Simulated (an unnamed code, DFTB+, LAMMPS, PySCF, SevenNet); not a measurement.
**How well does each level of theory give the cohesive energy of cubic BN?**

Reference value: 6.76 eV/atom (measured, static lattice: zero-point vibration energy added; as tabulated in Mejia-Rodriguez and Trickey (2018), arXiv:1807.09216).

```tsv
level (code)	value (eV/atom)	cell (Å³/atom)
Tersoff BNC.tersoff (LAMMPS)	7.78	5.33
DFTB cp2k-nonscc (DFTB+)	7.79	6.34
SevenNet-l3i5	6.78	5.92
LDA (unnamed code)	(withheld)	5.74
PBE (PySCF)	6.95 ± 0.04	5.96
rVV10 (unnamed code)	6.95	6.02
LC-ωPBE (unnamed code)	(withheld)	5.78
Hartree–Fock (PySCF)	4.77 ± 0.08	5.81
CCSD(T) (PySCF)	(withheld)	5.84
```

Q: Complete the blanks.

A: 
- LDA (unnamed code), value (eV/atom): 8.05
- LC-ωPBE (unnamed code), value (eV/atom): 6.92
- CCSD(T) (PySCF), value (eV/atom): 6.88 ± 0.2

Errors against the reference: Tersoff BNC.tersoff +1.02 eV/atom, DFTB cp2k-nonscc +1.03 eV/atom, SevenNet-l3i5 +0.02 eV/atom, LDA +1.29 eV/atom, PBE +0.19 eV/atom, rVV10 +0.19 eV/atom, LC-ωPBE +0.16 eV/atom, Hartree–Fock -1.99 eV/atom, CCSD(T) +0.12 eV/atom.

Leaving aside Tersoff BNC.tersoff (doubt noted below), DFTB cp2k-nonscc (doubt noted below), SevenNet-l3i5 (doubt noted below): CCSD(T) (+0.12 eV/atom), LC-ωPBE (+0.16 eV/atom), PBE and rVV10 (+0.19 eV/atom each) lie closest; the bar of ±0.2 eV/atom on CCSD(T) is too wide to rank it against the other three. Among them Hartree–Fock (-1.99 eV/atom) misses by most. Within 0.3 eV/atom: PBE, rVV10, LC-ωPBE, CCSD(T).

Free atoms are spin-polarised, in the lowest state found; at levels without +SOC their spin–orbit coupling is left out.  A ± on a computed value is a rough bar: the spread of its extrapolation, a floor set from checks against published values, or a statistical error. Tersoff BNC.tersoff: the potential was made for layered BN–carbon nanostructures, so fourfold-bonded cubic BN lies outside its purpose. DFTB cp2k-nonscc: the free atoms are run in the same model without spin. DFTB cp2k-nonscc: this tight-binding set is not self-consistent in the charges. SevenNet-l3i5: free atoms can lie outside what these potentials were trained on. Each level is taken at its own relaxed cell. Cutoffs and k meshes differ between the levels. The unnamed code's density-functional and Hartree–Fock values are scalar-relativistic unless marked +SOC, with PAW data made under PBE.

Empirical potentials (Tersoff BNC.tersoff) are fitted to chosen data: where that held the value shown, agreement is built in, and what lay outside the fit can be far off. Machine-learned potentials (SevenNet-l3i5) are trained on DFT data: a solid inside that data is no test of them.

Differences are worked out from the printed values.
